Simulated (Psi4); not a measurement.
# SVWN5/cc-pVDZ run of C2H6O (ethanol)

What is the vertical ionisation energy of C2H6O (ethanol) at SVWN5/cc-pVDZ? 

Program for the calculation: Psi4 1.11.

4 further runs of the same task are left out: 2 that didn't finish, 2 set aside as unsound or not needed.

**What is known from experiment.**

The OH-stretch overtones were measured at 298 K on vapour in nitrogen at 654 torr, by broadband cavity-enhanced absorption at 1 nm resolution. The fifth overtone (6←0) has two bands, centred at 512.49 and 516.80 nm, and the sixth (7←0) has two at 450.88 and 454.84 nm [3]. The pairs may reflect the trans and gauche conformers. Anharmonicity places these levels roughly 15 to 20 % below the same multiples of the harmonic OH frequency.

In the binding-energy spectrum from electron momentum spectroscopy, the first ionisation band of the gas lies at 10.7 eV and is assigned to the highest occupied orbitals of both conformers [4]. At a resolution of about 1.2 eV it is a value for the conformer mixture, and cannot test the small difference between the two forms.

The lower modes come from ices, so they include a matrix shift of either sign. For ethanol diluted in CO ice at 15 K, infrared transmission gives the CC stretch at 884.7 cm⁻¹, the CH₃ rock at 1084.8 cm⁻¹ and a CH₃ symmetric deformation peak at 1372.1 cm⁻¹ [1].

A band at 1030 cm⁻¹, seen by reflection–absorption infrared spectroscopy at 10 K, is assigned to ν₁₁ of CH₃CH₂¹⁸OH formed in an ice of C₂H₂, ¹⁸O₂ and H [2]. It should be compared only with a calculation for the ¹⁸O species.

Most doubtful is a second peak in CO ice, at 1396.2 cm⁻¹, also tabulated as CH₃ symmetric deformation [1]; CH₂ wagging falls in the same region and may contribute.

Sources

[1] "Infrared spectra of complex organic molecules in astronomically relevant ice matrices. I. Acetaldehyde, ethanol, and dimethyl ether" (2017, arXiv:1712.04796)
[2] "Formation of complex molecules in translucent clouds: Acetaldehyde, vinyl alcohol, ketene, and ethanol via nonenergetic processing of C2H2 ice" (2020, arXiv:2002.06971)
[3] "Absorption cross-sections for the 5th and 6th vibrational overtones in a series of short chained alcohols using incoherent broadband cavity enhanced-absorption spectroscopy (IBBCEAS)" (2024, arXiv:2411.12695)
[4] "Hyperconjugative Effect on the Electronic Wavefunctions of Ethanol" (2008, arXiv:0808.4072)

This is context; the session makes no direct comparison.

## (1) The system as given

C2H6O: 9 atoms, total charge 0, spin state singlet. SMILES: `CCO`. The shape is that of a PBE0-D4/def2-TZVP optimisation. This is one conformer, not always the lowest.

Bond lengths: C1–C2 1.513 Å, C2–O3 1.413 Å, C1–H4 1.093 Å, C1–H5 1.092 Å, C1–H6 1.095 Å, C2–H7 1.093 Å, C2–H8 1.099 Å, O3–H9 0.961 Å. Some angles: C1–C2–O3 112.9°, C1–C2–H7 110.3°, C1–C2–H8 110.2°, O3–C2–H7 105.5°, O3–C2–H8 110.8°, C2–C1–H4 110.8°, C2–C1–H5 110.6°, C2–C1–H6 111.1°, C2–O3–H9 108.2°, H7–C2–H8 107.0°.

## (2) A single-point energy at SVWN5/cc-pVDZ

job.dat

```
memory 1.6 GB

molecule molecule1 {
  0 1
  C
  C 1 r2
  O 2 r3 1 a3
  H 1 r4 2 a4 3 d4
  H 1 r5 4 a5 2 d5
  H 1 r6 5 a6 4 d6
  H 2 r7 3 a7 1 d7
  H 2 r8 7 a8 3 d8
  H 3 r9 2 a9 7 d9

  r2 = 1.513256
  r3 = 1.412938
  a3 = 112.86893
  r4 = 1.093206
  a4 = 110.80383
  d4 = 177.17541
  r5 = 1.092007
  a5 = 108.51623
  d5 = 121.63516
  r6 = 1.094614
  a6 = 108.17471
  d6 = -116.39686
  r7 = 1.092555
  a7 = 105.48159
  d7 = 120.45205
  r8 = 1.099271
  a8 = 107.03765
  d8 = -118.02958
  r9 = 0.960633
  a9 = 108.22183
  d9 = 179.28791
  units angstrom
  symmetry c1
  no_reorient
  no_com
}

set basis cc-pVDZ
set puream true
set e_convergence 1e-09
set d_convergence 1e-08
set scf_type pk
set dft_radial_points 99
set dft_spherical_points 590

energy_value, wavefunction = energy("scf", dft_functional={"name": "SVWN5", "x_functionals": {"LDA_X": {}}, "c_functionals": {"LDA_C_VWN": {}}}, return_wfn=True)
oeprop(wavefunction, "QUADRUPOLE", "DIPOLE", "LOWDIN_CHARGES")
```

The run is started by

```console
$ psi4 -i job.dat -o job.out -n 1
```

job.out:

```text
Psi4 1.11 release

   => Loading Basis Set <=

    Name: CC-PVDZ
    Role: ORBITAL
    Keyword: BASIS

         ---------------------------------------------------------
                                   SCF
                              RKS Reference
                        1 Threads,   1525 MiB Core
         ---------------------------------------------------------

  ==> Geometry <==

    Molecular point group: c1
    Full point group: C1

    Geometry (in Angstrom), charge = 0, multiplicity = 1:

       Center              X                  Y                   Z               Mass
    ------------   -----------------  -----------------  -----------------  -----------------
         C           -0.016024891863     0.467599970367    -1.206333626580    12.000000000000
         C           -0.016024891863     0.467599970367     0.306922373420    12.000000000000
         O           -0.016024891863    -0.834275849297     0.856024496907    15.994914619570
         H           -0.066384050710     1.488289492149    -1.594607001512     1.007825032230
         H           -0.871084160580    -0.092296830897    -1.590870369903     1.007825032230
         H            0.896936405227     0.009506699050    -1.599820645152     1.007825032230
         H           -0.923692371069     0.943694049206     0.685274858957     1.007825032230
         H            0.835405556224     1.050660177891     0.685741219192     1.007825032230
         H            0.764756567841    -1.294555919624     0.537687678850     1.007825032230

  Running in c1 symmetry.

  Rotational constants: A =      1.15672  B =      0.30983  C =      0.27351 [cm^-1]
  Rotational constants: A =  34677.58434  B =   9288.41698  C =   8199.66879 [MHz]
  Nuclear repulsion =   81.967654430187366

  Charge       = 0
  Multiplicity = 1
  Electrons    = 26
  Nalpha       = 13
  Nbeta        = 13

  ==> Algorithm <==

  SCF Algorithm Type is PK.
  DIIS enabled.
  MOM disabled.
  Fractional occupation disabled.
  Guess Type is SAD.
  Energy threshold   = 1.00e-09
  Density threshold  = 1.00e-08
  Integral threshold = 1.00e-12

  ==> Primary Basis <==

  Basis Set: CC-PVDZ
    Blend: CC-PVDZ
    Number of shells: 36
    Number of basis functions: 72
    Number of Cartesian functions: 75
    Spherical Harmonics?: true
    Max angular momentum: 2

  ==> DFT Potential <==

   => LibXC <=

    Version 7.1.2

   => Composite Functional: SVWN5 <=

    Slater exchange
    Vosko, Wilk & Nusair (VWN5)

    Deriv               =              1
    GGA                 =          FALSE
    Meta                =          FALSE

    Exchange Hybrid     =          FALSE
    MP2 Hybrid          =          FALSE

   => Exchange Functionals <=

    1.0000         XC_LDA_X

   => Correlation Functionals <=

    1.0000     XC_LDA_C_VWN

   => LibXC Density Thresholds  <==

    XC_LDA_C_VWN:  1.00E-15
    XC_LDA_X:  1.00E-15

   => Molecular Quadrature <=

    Radial Scheme          =       TREUTLER
    Pruning Scheme         =           NONE
    Nuclear Scheme         =       TREUTLER

    Blocking Scheme        =         OCTREE
    BS radius alpha        =              1
    Pruning alpha          =              1
    Radial Points          =             99
    Spherical Points       =            590
    Total Points           =         497108
    Total Blocks           =           3539
    Max Points             =            256
    Max Functions          =             72
    Weights Tolerance      =       1.00E-15

  ==> Integral Setup <==

  Using in-core PK algorithm.
   Calculation information:
      Number of atoms:                   9
      Number of AO shells:              36
      Number of primitives:             96
      Number of atomic orbitals:        75
      Number of basis functions:        72

      Integral cutoff                 1.00e-12
      Number of threads:                 1

  Performing in-core PK
  Using 6909012 doubles for integral storage.
  We computed 221972 shell quartets total.
  Whereas there are 222111 unique shell quartets.

  ==> DiskJK: Disk-Based J/K Matrices <==

    J tasked:                  Yes
    K tasked:                   No
    wK tasked:                  No
    Memory [MiB]:              896
    Schwarz Cutoff:          1E-12

  Cached 100.0% of DFT collocation blocks in 0.242 [GiB].

  Minimum eigenvalue in the overlap matrix is 6.3051457758E-03.
  Reciprocal condition number of the overlap matrix is 1.1418258847E-03.
    Using symmetric orthogonalization.

  ==> Pre-Iterations <==

  SCF Guess: Superposition of Atomic Densities via on-the-fly atomic UHF (no occupation information).

   -------------------------
    Irrep   Nso     Nmo
   -------------------------
     A         72      72
   -------------------------
    Total      72      72
   -------------------------

  ==> Iterations <==

                        Total Energy        Delta E     RMS |[F,P]|

   @RKS iter SAD:  -153.32019340740158   -1.53320e+02   0.00000e+00
   @RKS iter   1:  -153.30572967337091    1.44637e-02   1.26409e-02 ADIIS/DIIS
   @RKS iter   2:  -152.73774220271147    5.67987e-01   1.91082e-02 ADIIS/DIIS
   @RKS iter   3:  -153.72154386911532   -9.83802e-01   1.59979e-03 ADIIS/DIIS
   @RKS iter   4:  -153.72305683861276   -1.51297e-03   1.41310e-03 ADIIS/DIIS
   @RKS iter   5:  -153.72729513315414   -4.23829e-03   1.73128e-04 ADIIS/DIIS
   @RKS iter   6:  -153.72735483255249   -5.96994e-05   6.78879e-05 DIIS
   @RKS iter   7:  -153.72736477201281   -9.93946e-06   1.89007e-05 DIIS
   @RKS iter   8:  -153.72736569984693   -9.27834e-07   2.32892e-06 DIIS
   @RKS iter   9:  -153.72736571604338   -1.61965e-08   2.29688e-07 DIIS
   @RKS iter  10:  -153.72736571618805   -1.44667e-10   4.16826e-08 DIIS
   @RKS iter  11:  -153.72736571619268   -4.63274e-12   7.31739e-09 DIIS
  Energy and wave function converged.

  ==> Post-Iterations <==

   Electrons on quadrature grid:
      Ntotal   =   25.9999991985 ; deviation = -8.015e-07

    Orbital Energies [Eh]
    ---------------------

    Doubly Occupied:

       1A    -18.592644     2A     -9.815448     3A     -9.769173
       4A     -0.920027     5A     -0.670767     6A     -0.557031
       7A     -0.446769     8A     -0.402008     9A     -0.381340
      10A     -0.331488    11A     -0.319642    12A     -0.269276
      13A     -0.212719

    Virtual:

      14A      0.028444    15A      0.067781    16A      0.086256
      17A      0.095863    18A      0.110257    19A      0.132272
      20A      0.168461    21A      0.198794    22A      0.380720
      23A      0.395335    24A      0.425707    25A      0.447980
      26A      0.499683    27A      0.525252    28A      0.567396
      29A      0.602005    30A      0.611214    31A      0.613966
      32A      0.620461    33A      0.658211    34A      0.818841
      35A      0.842104    36A      0.902097    37A      0.951145
      38A      0.997554    39A      1.073470    40A      1.156898
      41A      1.183811    42A      1.266159    43A      1.335842
      44A      1.362941    45A      1.430397    46A      1.516817
      47A      1.536495    48A      1.558171    49A      1.585352
      50A      1.597359    51A      1.609522    52A      1.641653
      53A      1.699473    54A      1.729905    55A      1.798953
      56A      1.895497    57A      1.927605    58A      1.978138
      59A      2.039041    60A      2.122321    61A      2.141852
      62A      2.170004    63A      2.352639    64A      2.364162
      65A      2.426554    66A      2.457267    67A      2.499597
      68A      2.863762    69A      2.945401    70A      2.986060
      71A      3.158937    72A      3.605656

    Final Occupation by Irrep:
              A
    DOCC [    13 ]
    NA   [    13 ]
    NB   [    13 ]

  @RKS Final Energy:  -153.72736571619268

   => Energetics <=

    Nuclear Repulsion Energy =             81.9676544301873662
    One-Electron Energy =                -372.0893757388186032
    Two-Electron Energy =                 156.7556887599654942
    DFT Exchange-Correlation Energy =     -20.3613331675269578
    Empirical Dispersion Energy =           0.0000000000000000
    VV10 Nonlocal Energy =                  0.0000000000000000
    Total Energy =                       -153.7273657161926792

Computation Completed

Properties will be evaluated at   0.000000,   0.000000,   0.000000 [a0]

Properties computed using the SCF density matrix

 Multipole Moments:

 ------------------------------------------------------------------------------------
     Multipole            Electronic (a.u.)      Nuclear  (a.u.)        Total (a.u.)
 ------------------------------------------------------------------------------------

 L = 1.  Multiply by 2.5417464519 to convert [e a0] to [Debye]
 Dipole X            :         -0.1761384            0.5960954            0.4199571
 Dipole Y            :         -1.8141353            1.9696436            0.1555083
 Dipole Z            :          2.3183283           -2.6926061           -0.3742778
 Magnitude           :                                                    0.5836357

 ------------------------------------------------------------------------------------

	total time  =         17 seconds =       0.28 minutes

Properties will be evaluated at   0.000000,   0.000000,   0.000000 [a0]
OEProp: No title given, name of density matrix used for the following properties is 'SCF density'

 Multipole Moments:

 ------------------------------------------------------------------------------------
     Multipole            Electronic (a.u.)      Nuclear  (a.u.)        Total (a.u.)
 ------------------------------------------------------------------------------------

 L = 1.  Multiply by 2.5417464519 to convert [e a0] to [Debye]
 Dipole X            :         -0.1761384            0.5960954            0.4199571
 Dipole Y            :         -1.8141353            1.9696436            0.1555083
 Dipole Z            :          2.3183283           -2.6926061           -0.3742778
 Magnitude           :                                                    0.5836357

 L = 2.  Multiply by 1.3450342976 to convert [e a0^2] to [Debye ang]
 Quadrupole XX       :        -27.1070745           13.2443223          -13.8627522
 Quadrupole XY       :          1.9631952           -3.4882686           -1.5250733
 Quadrupole XZ       :         -0.9390726            1.3731685            0.4340958
 Quadrupole YY       :        -64.4132903           50.3015240          -14.1117663
 Quadrupole YZ       :         35.7104997          -35.0220831            0.6884166
 Quadrupole ZZ       :       -101.9362405           85.7801672          -16.1560733
 Traceless XX        :         37.3784606          -36.5310156            0.8474450
 Traceless YY        :          0.0722448            0.5261861            0.5984310
 Traceless ZZ        :        -37.4507054           36.0048294           -1.4458760

 ------------------------------------------------------------------------------------
  Lowdin Charges: (a.u.)
   Center  Symbol    Alpha    Beta     Spin     Total
       1     C     3.06469  3.06469  0.00000 -0.12939
       2     C     3.04155  3.04155  0.00000 -0.08309
       3     O     4.00518  4.00518  0.00000 -0.01036
       4     H     0.47727  0.47727  0.00000  0.04546
       5     H     0.47918  0.47918  0.00000  0.04163
       6     H     0.48211  0.48211  0.00000  0.03578
       7     H     0.48051  0.48051  0.00000  0.03897
       8     H     0.48999  0.48999  0.00000  0.02002
       9     H     0.47951  0.47951  0.00000  0.04097

  Total alpha = 13.00000, Total beta = 13.00000, Total charge =  0.00000

    Psi4 run time: 0:00:17.76
```

It took 21 s on 1 thread of Intel Xeon at 2.50GHz (Skylake/Cascade Lake), shared host; peak memory 0.56 GiB.

(Part 1 of 2 ends here.)
